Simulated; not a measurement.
According to PBE (plane waves, PAW), WSe₂ in the hexagonal phase (P6_3/mmc; W on 2c, Se on 4f) relaxes to a = 3.321 Å, c = 15.269 Å. W has 6 nearest neighbours from 2.55 Å (trigonal prismatic); Se has 3 nearest neighbours from 2.55 Å (trigonal pyramidal). Its formation energy from the elements is -0.56 eV/atom, with no fitted shifts.

The Kohn–Sham gap is 1.47 eV (indirect). The valence maximum lies at K and the conduction minimum on the K–Γ line, 48 % of the way from K (6 equivalent valleys). Electrons at the band edge weigh 0.56, 0.70, 0.78 mₑ (principal values). The hole mass is 0.44, 0.44, 5.8 mₑ (principal values).

Measured, for comparison: gap (eV) 1.20 [bulk 2H; room temperature; as given in Carlos M. O. Bastos, Rafael Besse, Juarez L. F. Da Silva et al., Physical Review Materials (2019), arXiv:1903.08112] against 1.47 (no spin–orbit coupling); a (Å) 3.282 [room temperature; 300 K; as given in arXiv:1605.07067] against 3.321; c (Å) 12.960 [room temperature; 300 K; as given in arXiv:1605.07067] against 15.269 (so far off that another phase or state, or a fault of the measured value, is possible). The calculation is for a static lattice.

Symmetry was held in the PBE relaxation. The run is not spin-polarised. The volume lies over 15 % above that of the usual cell of this phase: another minimum, or an error of the functional. A crystal of weakly bound layers computed without a dispersion correction: the cell and the soft elastic constants depend strongly on that. The references are the lowest solids computed at this level, not always the standard phases. Scalar-relativistic: spin–orbit coupling is off unless named, which matters more the heavier the elements.

Potentials: the later of the program's two PAW sets.
